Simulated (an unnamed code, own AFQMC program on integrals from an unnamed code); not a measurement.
# BSiH₃ (singlet): AFQMC on the coupled-cluster ladder at scale of all distances = 0.889, cc-pVDZ

Aim: compute BSiH₃ (singlet) with auxiliary-field quantum Monte Carlo on the same integrals as coupled cluster, and set the energies side by side.

Program: unnamed code, Gaussian basis, and an in-house AFQMC program on its integrals; all values are calculated. Level of theory: cc-pVDZ, frozen cores. These are calculated values, not measurements.

The runs, in order: PBE (unrestricted); r2SCAN (unrestricted); PBE0 (unrestricted); B3LYP (unrestricted); wB97M-V (unrestricted); B2PLYP (unrestricted); CCSD(T) on RHF; CCSDT(Q) on RHF; Phaseless AFQMC, CISD trial on RHF; Phaseless AFQMC, single-determinant trial on RHF; Free-projection AFQMC, CISD trial on RHF; Phaseless AFQMC, CID trial on RHF; UHF; CCSD(T) on UHF; CCSDT(Q) on UHF; Phaseless AFQMC, CISD trial on UHF; Phaseless AFQMC, single-determinant trial on UHF; Free-projection AFQMC, CISD trial on UHF.

2 further runs of the same task are left out: 2 that didn't finish.

## (1) What is computed

The geometry derives from a PBE0/def2-TZVP stationary point (not a proven minimum). All distances are scaled together.

5 atoms, charge 0, spin multiplicity 1.

Atoms are counted from 1 here; the program's logs count them from 0.

Bond lengths: Si1–B2 1.892 Å, Si1–H3 1.326 Å, Si1–H4 1.326 Å, Si1–H5 1.326 Å. Angles: B2–Si1–H3 110.0°, B2–Si1–H4 110.0°, B2–Si1–H5 110.0°, H3–Si1–H4 109.0°, H3–Si1–H5 109.0°, H4–Si1–H5 109.0°.

## (2) PBE (unrestricted)

File in.yaml:

```yaml
crystal:
  periodic: [false, false, false]
  atoms:
    - {symbol: Si, position_ang: [-0.455333, -0.003936, 0.000384]}
    - {symbol: B, position_ang: [1.436895, 0.012421, -0.001212]}
    - {symbol: H, position_ang: [-0.918902, 1.238301, 0.002601]}
    - {symbol: H, position_ang: [-0.901821, -0.632507, 1.079088]}
    - {symbol: H, position_ang: [-0.903670, -0.629345, -1.079390]}
basis:
  gaussian: {orbitals: cc-pVDZ}
magnetization: {spin_polarized: true, initial_magnetization: 0}
hamiltonian: {xc: {name: PBE}}
output: {orbitals: {seedname: orbitals}}
```

The run is started by

```bash
$ dft run in.yaml --threads 1 --pin off --events-out ev --progress --plain --max-ram 1382MiB
```

What it wrote:

```text
Functional definition: PBE
  name "PBE"
  cite "Perdew, Burke & Ernzerhof, Phys. Rev. Lett. 77, 3865 (1996) doi:10.1103/PhysRevLett.77.3865"
  parent pbe
  parameter kappa = 0.804
  parameter beta = 0.06672455060314922
  exchange = pbe_x(kappa = kappa, mu = beta*pi^2/3)
  correlation = pbe_c(beta = beta)
566 factors; their error is unknown
mean field evaluation 1: about -8589.8004 eV, gradient 1.0e1 eV
mean field evaluation 2: about -8590.4622 eV, gradient 6.5e0 eV
mean field evaluation 4: about -8590.8437 eV, gradient 3.3e-1 eV
mean field evaluation 8: about -8590.8236 eV, gradient 4.3e-3 eV
mean field evaluation 16: about -8590.8961 eV, gradient 5.5e-1 eV
mean field evaluation 32: about -8589.8004 eV, gradient 1.0e1 eV
mean field evaluation 64: about -8589.2530 eV, gradient 5.6e0 eV
mean field evaluation 96: about -8590.2818 eV, gradient 1.1e0 eV
mean field evaluation 128: about -8589.7505 eV, gradient 4.6e0 eV
mean field -8590.98553533 eV, -315.7128952442 hartree, gradient 9.6e-6 eV, S^2 0.559463; 12 other end points of the search recorded, 0 dependent functions left out
reference -8590.98556659 eV, -315.7128963931 hartree; 11, 11 occupied and 36, 36 virtual orbitals, 566 factors
Total energy: -8590.98556659 eV, -315.7128963931 hartree
```

Run time: 6.5 s. Hardware: 1 thread of Intel Xeon 6975P-C (Granite Rapids), shared host.

From the report: ⟨S²⟩ of the determinant 0.559 (pure singlet: 0.00). The determinant is far from a pure spin state, so its energy mixes those of several spin states (harmless only where they are near-degenerate, as at dissociation).

## (3) r2SCAN (unrestricted)

in.yaml: that of step 2 with these lines changed.

```diff
@@ -11,3 +11,2 @@
 magnetization: {spin_polarized: true, initial_magnetization: 0}
-hamiltonian: {xc: {name: PBE}}
-output: {orbitals: {seedname: orbitals}}
+hamiltonian: {xc: {name: r2SCAN}}
```

Same command.

What it wrote (excerpt; [...] marks lines left out):

```text
Functional definition: r2SCAN
  name "r2SCAN"
  cite "Furness, Kaplan, Ning, Perdew & Sun, J. Phys. Chem. Lett. 11, 8208 (2020) doi:10.1021/acs.jpclett.0c02405"
  cite "Furness, Kaplan, Ning, Perdew & Sun, J. Phys. Chem. Lett. 11, 9248 (2020) doi:10.1021/acs.jpclett.0c03077"
  parent r2scan
[...]
566 factors; their error is unknown
[...]
mean field -8595.32503344 eV, -315.8723688583 hartree, gradient 2.3e-6 eV, S^2 0.685387; 11 other end points of the search recorded, 0 dependent functions left out
reference -8595.32504391 eV, -315.8723692431 hartree; 11, 11 occupied and 36, 36 virtual orbitals, 566 factors
Total energy: -8595.32504391 eV, -315.8723692431 hartree
```

Run time: 21 s. Hardware: 1 thread of Intel Xeon 6975P-C (Granite Rapids), shared host.

From the report: ⟨S²⟩ of the determinant 0.685 (pure singlet: 0.00). The determinant is far from a pure spin state, so its energy mixes those of several spin states (harmless only where they are near-degenerate, as at dissociation).

## (4) PBE0 (unrestricted)

in.yaml: that of step 3 with these lines changed.

```diff
@@ -11,2 +11,3 @@
 magnetization: {spin_polarized: true, initial_magnetization: 0}
-hamiltonian: {xc: {name: r2SCAN}}
+hamiltonian: {xc: {name: PBE0}}
+output: {orbitals: {seedname: orbitals}}
```

The command is unchanged.

What it wrote (excerpt; [...] marks lines left out):

```text
Functional definition: PBE0
  name "PBE0"
  cite "Adamo & Barone, J. Chem. Phys. 110, 6158 (1999) doi:10.1063/1.478522"
  cite "Perdew, Burke & Ernzerhof, Phys. Rev. Lett. 77, 3865 (1996) doi:10.1103/PhysRevLett.77.3865"
  parent pbe
[...]
444 factors; integrals over basis functions are off by at most 9.5e-4 eV
[...]
mean field -8592.17617733 eV, -315.7566505306 hartree, gradient 9.4e-6 eV, S^2 0.593167; 8 other end points of the search recorded, 0 dependent functions left out
reference -8592.17620079 eV, -315.7566513928 hartree; 11, 11 occupied and 36, 36 virtual orbitals, 444 factors
Total energy: -8592.17620079 eV, -315.7566513928 hartree
```

Run time: 6 s. Hardware: 1 thread of Intel Xeon 6975P-C (Granite Rapids), shared host.

From the report: ⟨S²⟩ of the determinant 0.593 (pure singlet: 0.00). The determinant is far from a pure spin state, so its energy mixes those of several spin states (harmless only where they are near-degenerate, as at dissociation).

## (5) B3LYP (unrestricted)

in.yaml: that of step 4 with these lines changed.

```diff
@@ -11,3 +11,2 @@
 magnetization: {spin_polarized: true, initial_magnetization: 0}
-hamiltonian: {xc: {name: PBE0}}
-output: {orbitals: {seedname: orbitals}}
+hamiltonian: {xc: {name: B3LYP}}
```

Launched as before.

What it wrote (excerpt; [...] marks lines left out):

```text
Functional definition: B3LYP
  name "B3LYP"
  cite "Stephens, Devlin, Chabalowski & Frisch, J. Phys. Chem. 98, 11623 (1994) doi:10.1021/j100096a001"
  cite "Becke, Phys. Rev. A 38, 3098 (1988) doi:10.1103/PhysRevA.38.3098"
  cite "Lee, Yang & Parr, Phys. Rev. B 37, 785 (1988) doi:10.1103/PhysRevB.37.785"
  cite "Vosko, Wilk & Nusair, Can. J. Phys. 58, 1200 (1980) doi:10.1139/p80-159"
[...]
444 factors; integrals over basis functions are off by at most 9.5e-4 eV
[...]
mean field -8597.39759393 eV, -315.9485340514 hartree, gradient 9.8e-6 eV, S^2 0.498692; 14 other end points of the search recorded, 0 dependent functions left out
reference -8597.39780775 eV, -315.9485419094 hartree; 11, 11 occupied and 36, 36 virtual orbitals, 444 factors
Total energy: -8597.39780775 eV, -315.9485419094 hartree
```

It took 7.5 s on 1 thread of Intel Xeon 6975P-C (Granite Rapids), shared host.

From the report: ⟨S²⟩ of the determinant 0.499 (pure singlet: 0.00).

## (6) wB97M-V (unrestricted)

in.yaml: that of step 5 with these lines changed.

```diff
@@ -11,2 +11,3 @@
 magnetization: {spin_polarized: true, initial_magnetization: 0}
-hamiltonian: {xc: {name: B3LYP}}
+hamiltonian: {xc: {name: wB97M-V}}
+output: {orbitals: {seedname: orbitals}}
```

Same command.

What it wrote (excerpt; [...] marks lines left out):

```text
Functional definition: wB97M-V
  name "wB97M-V"
  cite "Mardirossian & Head-Gordon, J. Chem. Phys. 144, 214110 (2016) doi:10.1063/1.4952647"
  cite "Becke, J. Chem. Phys. 107, 8554 (1997) doi:10.1063/1.475007"
  cite "Vydrov & Van Voorhis, J. Chem. Phys. 133, 244103 (2010) doi:10.1063/1.3521275"
  # Of w^i u^j: cxij and so on, Table III.
[...]
  gx(w, u) = 1 - cx + cx01*u + cx10*w
  gss(w, u) = css00 + css04*u^4 + css10*w + css20*w^2 + css43*w^4*u^3
  gos(w, u) = cos00 + cos10*w + (cos20 + cos21*u)*w^2 + (cos60 + cos61*u)*w^6
[...]
      + integral(e_c_pw_mod_opposite_spin*gos(b97_w_opposite, b97_u_opposite)) + vv10(b, c)
444 factors; integrals over basis functions are off by at most 9.5e-4 eV
169 factors; integrals over basis functions are off by at most 4.0e-6 eV
[...]
mean field -8595.38505763 eV, -315.8745747065 hartree, gradient 9.3e-6 eV, S^2 0.000000; 2 other end points of the search recorded, 0 dependent functions left out
reference -8595.38509360 eV, -315.8745760285 hartree; 11, 11 occupied and 36, 36 virtual orbitals, 444 factors
Total energy: -8595.38509360 eV, -315.8745760285 hartree
```

It took 4.8 s on 1 thread of Intel Xeon 6975P-C (Granite Rapids), shared host.

From the report: ⟨S²⟩ of the determinant 0.000 (pure singlet: 0.00).

## (7) B2PLYP (unrestricted)

in.yaml: that of step 6 with these lines changed.

```diff
@@ -11,3 +11,3 @@
 magnetization: {spin_polarized: true, initial_magnetization: 0}
-hamiltonian: {xc: {name: wB97M-V}}
-output: {orbitals: {seedname: orbitals}}
+hamiltonian: {xc: {name: B2PLYP}}
+correlation: {electrons: outside_noble_gas}
```

The command is unchanged.

What it wrote (excerpt; [...] marks lines left out):

```text
Functional definition: B2PLYP
  name "B2PLYP"
  cite "Grimme, J. Chem. Phys. 124, 034108 (2006) doi:10.1063/1.2148954"
  cite "Becke, Phys. Rev. A 38, 3098 (1988) doi:10.1103/PhysRevA.38.3098"
  cite "Lee, Yang & Parr, Phys. Rev. B 37, 785 (1988) doi:10.1103/PhysRevB.37.785"
[...]
444 factors; integrals over basis functions are off by at most 9.5e-4 eV
[...]
mean field -8590.84533907 eV, -315.7077431267 hartree, gradient 2.4e-10 eV, S^2 0.603365; 8 other end points of the search recorded, 0 dependent functions left out
6 core orbitals not correlated: weight in the atoms' cores, before any rotation towards them, 1.000 or more for the frozen orbitals, at most 0.000 for the correlated occupied ones
reference -8590.84547462 eV, -315.7077481081 hartree; 5, 5 occupied and 36, 36 virtual orbitals, 444 factors
second order -4.99574226 eV of doubles, -0.00000000 eV of singles
Total energy: -8592.19432503 eV, -315.7573174464 hartree
```

It took 8 s on 1 thread of Intel Xeon 6975P-C (Granite Rapids), shared host.

From the report: ⟨S²⟩ of the determinant 0.603 (pure singlet: 0.00). The determinant is far from a pure spin state, so its energy mixes those of several spin states (harmless only where they are near-degenerate, as at dissociation).

## (8) CCSD(T) on RHF

in.yaml: that of step 7 with these lines changed.

```diff
@@ -10,4 +10,3 @@
   gaussian: {orbitals: cc-pVDZ}
-magnetization: {spin_polarized: true, initial_magnetization: 0}
-hamiltonian: {xc: {name: B2PLYP}}
-correlation: {electrons: outside_noble_gas}
+magnetization: {spin_polarized: false}
+correlation: {method: ccsd_t, electrons: outside_noble_gas, hamiltonian_folder: ham}
```

Same command.

What it wrote (excerpt; [...] marks lines left out):

```text
Functional definition: HF
  name "HF"
  cite "Fock, Z. Phys. 61, 126 (1930) doi:10.1007/BF01340294"
  parent pbe
[...]
444 factors; integrals over basis functions are off by at most 9.5e-4 eV
[...]
mean field -8575.81758464 eV, -315.1554833377 hartree, gradient 2.3e-6 eV, S^2 0.000000; 0 other end points of the search recorded, 0 dependent functions left out; unrestricted orbitals would lower it
[...]
6 core orbitals not correlated: weight in the atoms' cores, before any rotation towards them, 1.000 or more for the frozen orbitals, at most 0.000 for the correlated occupied ones
reference -8575.81758464 eV, -315.1554833377 hartree; 5, 5 occupied and 36, 36 virtual orbitals, 444 factors
second order -4.29619812 eV of doubles, -0.00000000 eV of singles
cycle   1  -5.17545207 eV  change   -8.8e-1 eV  update   8.3e-2
[...]
cycle  11  -5.62083211 eV  change   -1.7e-6 eV  update   5.7e-6
perturbative correction -0.13793236 eV, -0.0050689207 hartree
Total energy: -8581.57634911 eV, -315.3671140283 hartree
```

Run time: 0.36 s. Hardware: 1 thread of Intel Xeon 6975P-C (Granite Rapids), shared host.

From the report: correlation -5.7588 eV; T1 0.017; largest double amplitude 0.12.

This run also writes the integrals to the folder ham.

## (9) CCSDT(Q) on RHF

in.yaml: that of step 8 with these lines changed.

```diff
@@ -11,2 +11,2 @@
 magnetization: {spin_polarized: false}
-correlation: {method: ccsd_t, electrons: outside_noble_gas, hamiltonian_folder: ham}
+correlation: {method: ccsdt_q, electrons: outside_noble_gas}
```

Same command.

What it wrote (excerpt; [...] marks lines left out):

```text
Functional definition: HF
  name "HF"
  cite "Fock, Z. Phys. 61, 126 (1930) doi:10.1007/BF01340294"
  parent pbe
[...]
901 factors; integrals over basis functions are off by at most 1.8e-7 eV
[...]
mean field -8575.81763612 eV, -315.1554852294 hartree, gradient 2.3e-6 eV, S^2 0.000000; 0 other end points of the search recorded, 0 dependent functions left out; unrestricted orbitals would lower it
[...]
6 core orbitals not correlated: weight in the atoms' cores, before any rotation towards them, 1.000 or more for the frozen orbitals, at most 0.000 for the correlated occupied ones
reference -8575.81763612 eV, -315.1554852294 hartree; 5, 5 occupied and 36, 36 virtual orbitals, 901 factors
second order -4.29622122 eV of doubles, -0.00000000 eV of singles
cycle   1  -5.17543839 eV  change   -8.8e-1 eV  update   8.8e-2
[...]
cycle  17  -5.78980184 eV  change    4.2e-7 eV  update   2.0e-7
perturbative correction -0.00776438 eV, -0.0002853355 hartree
Total energy: -8581.61520233 eV, -315.3685418579 hartree
```

Run time: 3.6 s. Hardware: 1 thread of Intel Xeon 6975P-C (Granite Rapids), shared host.

From the report: correlation -5.7976 eV; T1 0.018; largest double amplitude 0.13.

## (10) Phaseless AFQMC, CISD trial on RHF

It reads the integrals that the CCSD(T) run on this determinant wrote.

The run is started by

```bash
$ afqmc ham --method phaseless --trial cisd --walkers 60 --populations 1 --least-time 40 --time-step 0.005 --steps-per-block 50 --equilibration-blocks 28 --max-blocks 300 --target-error 0.00038 --factor-cut 1e-05 --seed 8398 --release-times 0.24,0.51,0.99,1.62,2.4 --release-step 0.03 --release-every 4 --taylor-order 6
```

What it wrote:

```text
orbitals 41  electrons 5 5  factors 317 of 444
reference energy -315.15548334 Eh
CCSD correlation -0.20656152 Eh in 12 cycles, weight of the determinant in the CISD state 0.8533
energy of the start -315.362045 Eh
 block  time / (1/Eh)  mean weight  energy / Eh
     1     0.250  0.9990  -315.358656
     2     0.500  1.0005  -315.359318
     3     0.750  1.0002  -315.360337
     4     1.000  1.0001  -315.363188
     5     1.250  0.9996  -315.364734
     6     1.500  1.0002  -315.368618
     7     1.750  1.0009  -315.367777
     8     2.000  1.0011  -315.366600
     9     2.250  0.9997  -315.363639
    10     2.500  0.9992  -315.367167
    11     2.750  0.9999  -315.370068
    16     4.000  0.9998  -315.363973
    21     5.250  0.9989  -315.365895
    26     6.500  1.0024  -315.366743
    31     7.750  0.9999  -315.365701
    36     9.000  1.0023  -315.369413
    41    10.250  1.0010  -315.370669
    46    11.500  0.9997  -315.366615
    51    12.750  0.9988  -315.363362
    56    14.000  1.0017  -315.383403
    61    15.250  1.0002  -315.366250
    66    16.500  0.9997  -315.366260
    71    17.750  0.9987  -315.370214
    76    19.000  0.9987  -315.369222
    81    20.250  1.0018  -315.367733
    86    21.500  1.0014  -315.365569
    91    22.750  1.0005  -315.365753
    96    24.000  1.0017  -315.367595
   101    25.250  0.9985  -315.367234
   106    26.500  1.0014  -315.363614
   111    27.750  1.0001  -315.364720
   116    29.000  0.9990  -315.366510
   121    30.250  1.0009  -315.364953
   126    31.500  0.9998  -315.376959
   131    32.750  0.9985  -315.371133
   136    34.000  1.0006  -315.370074
   141    35.250  0.9988  -315.367314
   146    36.500  0.9965  -315.369737
   151    37.750  1.0006  -315.365632
   156    39.000  1.0013  -315.366571
   161    40.250  0.9990  -315.376875
   166    41.500  0.9983  -315.368187
   171    42.750  1.0018  -315.365114
   176    44.000  0.9987  -315.375322
   181    45.250  0.9996  -315.366980
   186    46.500  1.0006  -315.367336
   191    47.750  0.9998  -315.362042
   196    49.000  0.9993  -315.366150
   201    50.250  1.0010  -315.368700
   206    51.500  1.0003  -315.363748
   211    52.750  0.9997  -315.369086
   216    54.000  1.0004  -315.371765
   221    55.250  0.9984  -315.366982
   226    56.500  1.0013  -315.367729
   231    57.750  1.0022  -315.374958
   236    59.000  1.0005  -315.366449
blocks merged  error / Eh  count
     1  0.000240  210
     2  0.000288  105
     4  0.000351  52
     8  0.000374  26
    16  0.000438  13
released: time / (1/Eh)  energy / Eh  error  mean overlap
  0.24  -315.368141  0.000380  1.0063
  0.51  -315.367978  0.000422  1.0057
  0.99  -315.367930  0.000447  1.0166
  1.62  -315.367673  0.000469  1.0410
  2.40  -315.368410  0.000752  1.0734
energy -315.368079 +/- 0.000374 Eh
```

Energy -8581.6026 ± 0.0102 eV. Caveats: constraint bias not in the error.

## (11) Phaseless AFQMC, single-determinant trial on RHF

It reads the integrals that the CCSD(T) run on this determinant wrote.

The run is started by

```bash
$ afqmc ham --method phaseless --trial hf --walkers 120 --populations 1 --least-time 40 --time-step 0.005 --steps-per-block 20 --equilibration-blocks 112 --max-blocks 600 --target-error 0.00114 --factor-cut 1e-05 --seed 3921 --taylor-order 6
```

What it wrote:

```text
orbitals 41  electrons 5 5  factors 317 of 444
reference energy -315.15548334 Eh
CCSD correlation -0.20656152 Eh in 12 cycles, weight of the determinant in the CISD state 0.8533
energy of the start -315.155483 Eh
 block  time / (1/Eh)  mean weight  energy / Eh
     1     0.100  1.0018  -315.190926
     2     0.200  1.0002  -315.218809
     3     0.300  1.0016  -315.240583
     4     0.400  1.0021  -315.261474
     5     0.500  1.0013  -315.275665
     6     0.600  1.0023  -315.282205
     7     0.700  1.0002  -315.289710
     8     0.800  1.0003  -315.303853
     9     0.900  1.0008  -315.310117
    10     1.000  0.9996  -315.310939
    18     1.800  0.9998  -315.362763
    35     3.500  1.0011  -315.353027
    52     5.200  1.0000  -315.359794
    69     6.900  0.9998  -315.360977
    86     8.600  1.0015  -315.367581
   103    10.300  1.0001  -315.370782
   120    12.000  0.9998  -315.390466
   137    13.700  1.0017  -315.360973
   154    15.400  1.0005  -315.370912
   171    17.100  1.0002  -315.376629
   188    18.800  1.0004  -315.364559
   205    20.500  1.0003  -315.401327
   222    22.200  0.9992  -315.394318
   239    23.900  0.9990  -315.360544
   256    25.600  1.0001  -315.384707
   273    27.300  0.9984  -315.370372
   290    29.000  1.0002  -315.379267
   307    30.700  0.9997  -315.354552
   324    32.400  1.0000  -315.366910
   341    34.100  1.0008  -315.373373
   358    35.800  1.0008  -315.402315
   375    37.500  0.9994  -315.400974
   392    39.200  1.0000  -315.372049
   409    40.900  0.9991  -315.368518
   426    42.600  1.0008  -315.358714
   443    44.300  0.9990  -315.374328
   460    46.000  0.9998  -315.400762
   477    47.700  0.9994  -315.379191
   494    49.400  1.0008  -315.369430
   511    51.100  0.9975  -315.359726
   528    52.800  0.9994  -315.361434
   545    54.500  0.9978  -315.374178
   562    56.200  1.0008  -315.371650
   579    57.900  0.9999  -315.360581
   596    59.600  0.9996  -315.381470
   613    61.300  1.0010  -315.373920
   630    63.000  1.0016  -315.379879
   647    64.700  1.0003  -315.366601
   664    66.400  1.0009  -315.346255
   681    68.100  1.0005  -315.363046
   698    69.800  1.0002  -315.373989
blocks merged  error / Eh  count
     1  0.000740  600
     2  0.000940  300
     4  0.001204  150
     8  0.001485  75
    16  0.001836  37
    32  0.001886  18
    64  0.002043  9
energy -315.377040 +/- 0.001886 Eh
```

Hardware: 1 thread of Intel Xeon 6975P-C (Granite Rapids), shared host.

Energy -8581.8464 ± 0.0513 eV. Caveats: constraint bias not in the error; error above the target.

## (12) Free-projection AFQMC, CISD trial on RHF

It reads the integrals that the CCSD(T) run on this determinant wrote.

The run is started by

```bash
$ afqmc ham --method free --trial cisd --walkers 60 --time-step 0.03 --max-blocks 80 --target-error 0.00038 --factor-cut 1e-05 --seed 3497 --times 0,0.21,0.42,0.81,1.2,1.8,2.4,3 --taylor-order 8
```

What it wrote:

```text
orbitals 41  electrons 5 5  factors 317 of 444
reference energy -315.15548334 Eh
CCSD correlation -0.20656152 Eh in 12 cycles, weight of the determinant in the CISD state 0.8533
repeat  energy at the last time / Eh  error
    10  -315.368874  0.001205
    20  -315.369065  0.000962
    30  -315.368623  0.000697
    40  -315.368508  0.000602
    50  -315.368415  0.000533
    60  -315.368285  0.000502
    70  -315.368544  0.000468
    80  -315.368608  0.000447
time / (1/Eh)  energy / Eh  error  mean overlap
  0.00  -315.361985  0.000184  1.1722
  0.21  -315.364393  0.000183  1.1699
  0.42  -315.365845  0.000200  1.1676
  0.81  -315.366960  0.000208  1.1736
  1.20  -315.367424  0.000212  1.1908
  1.80  -315.368061  0.000273  1.2059
  2.40  -315.368629  0.000343  1.2069
  3.00  -315.368608  0.000447  1.1999
energy -315.368608 +/- 0.000447 Eh
```

Hardware: 1 thread of Intel Xeon 6975P-C (Granite Rapids), shared host.

Energy -8581.6170 ± 0.0122 eV. Caveats: remainder of the start not in the error.

(Continued in part 2 of 2.)
